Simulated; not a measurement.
## BN, first-principles data

BN:
```cif
data_B4N4
_chemical_formula_sum 'N4 B4'
_space_group_name_H-M_alt 'F-43m'
_space_group_IT_number 216
_space_group_name_Hall 'F -4 2 3'
_cell_length_a 3.59625
_cell_length_b 3.59625
_cell_length_c 3.59625
_cell_angle_alpha 90.000
_cell_angle_beta 90.000
_cell_angle_gamma 90.000
loop_
_atom_site_label
_atom_site_type_symbol
_atom_site_symmetry_multiplicity
_atom_site_Wyckoff_symbol
_atom_site_fract_x
_atom_site_fract_y
_atom_site_fract_z
_atom_site_occupancy
N1 N 4 c 0.25000 0.25000 0.25000 1
B1 B 4 a 0.00000 0.00000 0.00000 1
```
(The calculation used a cell of 2 atoms; values per cell refer to that cell.)

Space group F-43m (No. 216), zinc blende; conventional cell a = 3.5962 Å, b = 3.5962 Å, c = 3.5962 Å, α = 90.00°, β = 90.00°, γ = 90.00°.

Method: HSE06 (plane waves, PAW). The cell and atoms are relaxed at this level. Other levels are named where they apply.

**Cell and energy**

- Volume per atom = 5.81 Å³
- Density = 3.54 g/cm³

**Electronic structure**

Band gap: 5.81 eV (indirect)
Valence-band maximum: at Γ
Conduction-band minimum: at X (3 equivalent valleys)
Smallest direct gap on the standard path: 10.65 eV

**Mechanics**

- Bulk modulus (Birch–Murnaghan fit) = 404 GPa
- Pressure derivative B′ = 3.6

**Charges**

- Bader charges: N -2.24, B +2.24 e

Measured values beside these (the calculation is for a static lattice, so differences also hold thermal and zero-point effects unless the basis says static lattice):

| quantity | measured | HSE06 | basis and source |
|---|---|---|---|
| gap (eV) | 6.20 | 5.81 | room temperature; 300 K; as given in arXiv:1206.3780 |
| a (Å) | 3.593 | 3.596 | static lattice; 0 K; corrected for zero-point motion; as given in Tamar Goldzak, Xiao Wang, Hong-Zhou Ye et al., The Journal of Chemical Physics (2022), arXiv:2208.04865 |
| B₀ (GPa) | 410 | 404 | static lattice; 0 K; 0 K value with the zero-point phonon effect removed; as given in Daniel Mejia-Rodriguez, S. B. Trickey, Physical review. B. (2018), arXiv:1807.09216 |

The HSE06 relaxation kept the symmetry of its start. The hybrid was solved on a coarse mesh, the path and, where they were found, the r²SCAN edge points; its band edges are the extreme levels among these.

Potentials: the later of the program's two PAW sets.
